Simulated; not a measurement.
TaAl3 in space group I4/mmm (No. 139; Ta on 2a, Al on 2b, Al on 4d), LDA in a plane-wave PAW code, all energies at zero smearing, with the estimated change up to a 700 eV cutoff added, with one set of potentials and settings (totals compare only within such a set). Cell of 4 atoms (1 Ta, 3 Al): -11222.569 eV.

| element | reference phase | E (eV/atom) |
|---|---|---|
| Ta | Im-3m, 1 atoms in the cell | -9682.6136 |
| Al | Fm-3m, 1 atoms in the cell | -512.8755 |

Formation energy per atom, worked out: (-11222.569 − 1×(-9682.6136) − 3×(-512.8755))/4 = -0.332 eV/atom (-32 kJ per mol of atoms), at 0 K, without zero-point energy or fitted corrections.

Measured, for comparison: ΔH_f (eV/atom) -0.31 [room temperature; 298 K; as given in Amanda Wang, Ryan Kingsbury, Matthew McDermott et al., Scientific Reports (2021), doi:10.1038/s41598-021-94550-5] against -0.33. The calculation is for a static lattice.

The workflow started from a Materials Project entry (that database holds measured and hypothetical structures alike); the Crystallography Open Database files this formula in space group No. 139, but the cells were not matched. Its standing as an ambient phase is unchecked. The LDA relaxation kept the symmetry of its start; of distortions, only those at the zone centre were tested. The run is not spin-polarised. The references are the lowest solids computed at this level, not always the standard phases. Scalar-relativistic: spin–orbit coupling is off unless named, which matters more the heavier the elements.

Potentials: the later of the program's two PAW sets.
